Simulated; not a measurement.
**The cluster Pd₂O₂− (doublet): trial inputs and their diagnosis**

2 inputs were typed for the cluster Pd₂O₂− (doublet). Each is run as it stands; the log then has to tell whether the result can be used.

Program: an electronic-structure code, Gaussian basis. Level of theory: the settings change from run to run. These are calculated values, not measurements.

2 further runs of the same task are left out: 2 set aside as unsound or not needed.

## (1) The relaxed structure

The structure was relaxed beforehand with r2SCAN-D4 in a triple-zeta def2 set. Pd takes a core potential in def2 sets; no spin-orbit term is included.

4 atoms, charge -1, spin multiplicity 2.

Atoms are counted from 1 here; the program's logs count them from 0.

Bond lengths: Pd1–O3 1.968 Å, Pd1–O4 1.968 Å, Pd2–O3 1.967 Å, Pd2–O4 1.967 Å. Angles: O3–Pd1–O4 101.2°, O3–Pd2–O4 101.2°, Pd1–O3–Pd2 78.8°, Pd1–O4–Pd2 78.8°.

## (2) Try 1

in.yaml

```yaml
crystal:
  periodic: [false, false, false]
  atoms:
    - {symbol: Pd, position_ang: [-1.248661, -0.030060, 0.004873]}
    - {symbol: Pd, position_ang: [1.248389, 0.030067, -0.004970]}
    - {symbol: O, position_ang: [0.036605, -1.519493, -0.034091]}
    - {symbol: O, position_ang: [-0.036333, 1.519486, 0.034188]}
basis:
  gaussian: {orbitals: def2-TZVP}
total_charge: -1
magnetization: {spin_polarized: true, initial_magnetization: 3}
hamiltonian: {xc: {name: wB97M-V}, dispersion: rvv10}
scf: {omitted_lower_state_checks: [starts]}
```

Run with:

```
> dft run in.yaml --threads 2 --pin off --events-out ev --progress --plain --max-ram 4352MiB
```

Output:

```text
Error: invalid value for `hamiltonian.dispersion`: this functional's text states its nonlocal part
```

Run time: 0.05 s. Hardware: 2 threads of Arm Neoverse V2, shared host.

Diagnosis: Refused before any calculation. The dispersion term doesn't go with the functional. It also asks for charge -1 and multiplicity 4, another species or state than the molecule above. Fix: leave the dispersion key out, since this functional holds its own nonlocal correlation, and set charge and spin to those of the species named.

## (3) Try 2

in.yaml

```yaml
crystal:
  periodic: [false, false, false]
  atoms:
    - {symbol: Pd, position_ang: [-1.333485, 0.005440, -0.067156]}
    - {symbol: Pd, position_ang: [1.134464, 0.040942, -0.119714]}
    - {symbol: O, position_ang: [-0.021052, -1.448223, 0.013747]}
    - {symbol: O, position_ang: [-0.077621, 1.504296, 0.038975]}
basis:
  gaussian: {orbitals: def2-mTZVPP}
total_charge: -1
magnetization: {spin_polarized: true, initial_magnetization: 1}
hamiltonian: {xc: {name: HF}}
correlation: {method: mp2, frozen_orbitals: {Pd: 9}}
scf: {omitted_lower_state_checks: [starts]}
output: {forces: true}
```

The command is unchanged.

Output:

```text
Functional definition: HF
  name "HF"
  cite "Fock, Z. Phys. 61, 126 (1930) doi:10.1007/BF01340294"
  parent pbe
  exchange = exact_x
  correlation = 0
these checks for a lower state are left out or cut short: starts
Error: "frozen_orbitals" has no count for O
```

Wall time 0.05 s (2 threads of Arm Neoverse V2, shared host).

Diagnosis: The program refused the input. Frozen orbitals are typed for one element alone, and the program wants a count for each. Its coordinates are also moved off the relaxed structure. To mend it, leave frozen_orbitals out, or give every element a count that its core really has.

## (4) How the tries ended

| try | level | ended | cause | time |
| --- | --- | --- | --- | --- |
| 1 | wB97M-V/def2-TZVP | refused | the dispersion term doesn't go with the functional | 0.05 s |
| 2 | MP2/def2-mTZVPP | refused | frozen orbitals are typed for one element alone, and the program wants a count for each | 0.05 s |

**Reading.** 2 refused. A refusal costs next to no computing time.
